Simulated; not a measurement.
Pb (fcc (Cu type)): measured values beside static-lattice DFT from the program (plane waves, PAW), each functional on its own relaxed cell.

Basis and source of the measured values:
- a, V: static lattice; 0 K; as given in Gábor I. Csonka, John P. Perdew, Adrienn Ruzsinszky et al., Physical Review B (2009), arXiv:0903.4037
- B₀: static lattice; 0 K; corrected for temperature and zero-point phonon effects; as given in H. Levämäki, M. P. J. Punkkinen, K. Kokko et al., Physical Review B (2014), arXiv:1402.3671
- C11, C12, C44: temperature not stated; as given in Tobias Brink, Lena Langenohl, Hanna Bishara et al., Physical review. B. (2023), arXiv:2211.14170

```tsv
quantity	measured	PBE
a (Å)	4.902	5.041
V (Å³/atom)	29.45	32.03
B₀ (GPa)	47.0	39.6
C11 (GPa)	50.0	47.2
C12 (GPa)	42.0	35.5
C44 (GPa)	15.0	16.3
```

Errors where the measurement is reduced to the static lattice: a: PBE 2.8 %; V: PBE 8.8 %; B₀: PBE -15.7 %.

Where the basis is not the static lattice, differences also hold thermal and zero-point effects, which the calculations leave out.

The cell was relaxed under the symmetry of its start. Scalar-relativistic: spin–orbit coupling is off unless named, which matters more the heavier the elements.

Potentials: the later of the program's two PAW sets.

The program is a plane-wave DFT code.
